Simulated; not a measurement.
# HfCl: competing structures

Theory: DFT PBE, scalar-relativistic, plane waves, PAW. All cells share a 420 eV cutoff and Γ-centred k meshes spaced at most 0.3 Å⁻¹ (0.19 for metals, 2π included).

All energies are static (0 K, no zero-point motion). Only the structures computed here compete, so a lower one can exist. The k mesh leaves about 4 meV/atom of noise in metals. Spin–orbit coupling is left out. No run is spin-polarised.

```tsv
#	started from	space group	atoms	V (Å³/atom)	ΔE (meV/atom)	gap on mesh (eV)
1	FeB type, changed	Pnma (No. 62)	8	23.1	0	0.00
2	CuPt (L1_1) type	R-3m (No. 166)	2	19.1	68	0.00
3	a random cell	Pmmm (No. 47)	2	21.0	120	0.00
4	caesium chloride type	Pm-3m (No. 221)	2	18.7	564	0.00
```

The lowest structure: Space group Pnma (No. 62), orthorhombic, a = 6.558 Å, b = 3.141 Å, c = 8.986 Å. Around Hf lie 4 Cl at 2.70–2.71 Å, 2 Hf at 2.95 Å and 2 Hf at 3.14 Å; around Cl lie 4 Hf at 2.70–2.71 Å (next Cl at 3.14 Å). Its energy against the elements is -0.51 eV/atom. The zero of energy is the lowest elemental structures computed at the same level (Cl₂ as a molecule); no fitted shifts are applied.

```xyz
8
Lattice="6.5577 0.0000 0.0000 0.0000 3.1409 0.0000 0.0000 0.0000 8.9861" Properties=species:S:1:pos:R:3 pbc="T T T"
Hf    0.5122    0.7852    1.1411
Hf    6.0455    2.3557    7.8450
Hf    2.7666    2.3557    5.6341
Hf    3.7911    0.7852    3.3519
Cl    0.5860    0.7852    5.9325
Cl    5.9717    2.3557    3.0535
Cl    2.6928    2.3557    1.4395
Cl    3.8649    0.7852    7.5466
```

The second: Space group R-3m (No. 166), trigonal, a = 3.155 Å, c = 13.319 Å. Hf is coordinated by 6 Cl at 2.87 Å and 6 Hf at 3.16 Å; Cl has 6 Hf at 2.87 Å and 6 Cl at 3.16 Å.

(1) Which structure would take over first under pressure, if all were incompressible?

Results:

(1) Number 2, R-3m (No. 166), has the least ΔE/ΔV: 68 meV/atom over 23.14 − 19.14 Å³/atom, about 2.7 GPa. This crude estimate ignores compression.

Time and hardware: 8 of the runs behind this (inputs of 2 to 8 atoms) needed 5.9 s to 9.8 min of wall time each (median 25 s), on 1 to 8 threads of Intel Xeon Platinum 8259CL (Skylake/Cascade Lake) or Intel Xeon at 2.7 GHz (where recorded). For example: PBE relaxation (2 atoms), 20 s on one thread; PBE cell relaxation (5 runs, 2 to 8 atoms), 14 s to 9.8 min each on 1 to 8 threads. Each time covers all that its run computed. Some hosts were shared with other jobs. The program was a development build.
